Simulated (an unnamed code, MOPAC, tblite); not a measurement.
# Trigonal Te, band gap

Reference value: 0.33 eV (measured, temperature not stated, no zero-point or thermal correction, compiled measured gap; kind and temperature not stated; as tabulated in Kothakonda et al. (2022), arXiv:2208.02841).

Question: What do GFN1-xTB, PM7 semi-empirical Hartree-Fock (MOPAC), LDA+SOC, PBE+SOC, PBEsol+SOC, r²SCAN+SOC, HSE06+SOC give, and how far is each from the reference?

Answer: 
```tsv
level (code)	value (eV)	cell (Å³/atom)	difference (eV)
GFN1-xTB (tblite)	0.23	27.37	-0.10
PM7 semi-empirical Hartree-Fock (MOPAC) (MOPAC)	8.27	30.80	+7.94
LDA+SOC (unnamed code)	0.00	33.89	-0.33
PBE+SOC (unnamed code)	0.01 (direct)	33.89	-0.32
PBEsol+SOC (unnamed code)	0.00	33.89	-0.33
r²SCAN+SOC (unnamed code)	0.14	33.89	-0.19
HSE06+SOC (unnamed code)	0.37 (direct)	33.89	+0.04
```

Leaving aside GFN1-xTB, PM7 semi-empirical Hartree-Fock (MOPAC), which can be fitted to such values or carry a doubt: With a margin of 0.15 eV (twice that across the reference) picked here for doubts on the reference and the settings, and for temperature and zero-point motion, these levels can't be ranked. No gap at all, against the measurement: LDA+SOC, PBEsol+SOC.

Semilocal Kohn–Sham gaps run low as a rule, and all computed values are for a static lattice, while measured ones hold electron–phonon shifts unless said otherwise. Spin–orbit coupling is included only where a level's name says +SOC; with heavier elements it mostly lowers gaps and can invert bands. A gap of zero means that the bands touch or overlap; how far they overlap is not shown.  GFN1-xTB, PM7 semi-empirical Hartree-Fock (MOPAC): the gap is read on the k mesh or supercell of the run alone and can be too large. GFN1-xTB, PM7 semi-empirical Hartree-Fock (MOPAC): the method was fitted mainly to molecules. PM7 semi-empirical Hartree-Fock (MOPAC): gaps of these semi-empirical methods are Hartree–Fock-like level differences, and their formation enthalpies are fitted 298 K values. Values are at the measured cell (atoms relaxed with PBEsol); GFN1-xTB at the level's own relaxed cell; PM7 semi-empirical Hartree-Fock (MOPAC) at the level's own equilibrium cell. Cutoffs and k meshes differ between the levels. The unnamed code's density-functional and Hartree–Fock values are scalar-relativistic unless marked +SOC, with PAW data made under PBE.

Differences are worked out from the printed values.

The unnamed code is a program for electronic structure.
